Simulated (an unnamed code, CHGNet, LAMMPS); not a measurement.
## Surface energy (computed: mean of the (100), (110) and (111) faces) of fcc Ag: levels of theory against measurement

Reference value: 1.25 J/m² (measured, 0 K, liquid surface tension extrapolated to 0 K by a phenomenological method; average over faces; as tabulated in Patra et al. (2017), arXiv:1702.08515).

```tsv
level (code)	value (J/m²)	difference (%)
Lennard-Jones jacobson2022 (LAMMPS)	2.43	+94
CHGNet-r²SCAN	0.55	-56
PBE (unnamed code)	0.82	-34
PBEsol (unnamed code)	1.11	-11.2
r²SCAN (unnamed code)	1.00	-20
```

Closest of the ranked levels: PBEsol (-11.2 %). Among them Lennard-Jones jacobson2022 (+94 %) misses by most.

Computed faces are unreconstructed. Each level is taken at its own relaxed cell. The unnamed code's density-functional and Hartree–Fock values are scalar-relativistic unless marked +SOC, with PAW data made under PBE.

Empirical potentials (Lennard-Jones jacobson2022) are fitted to chosen data: where that held the value shown, agreement is built in, and what lay outside the fit can be far off. Machine-learned potentials (CHGNet-r²SCAN) are trained on DFT data: a solid inside that data is no test of them.

Differences are worked out from the printed values.

The unnamed code is an electronic-structure program.
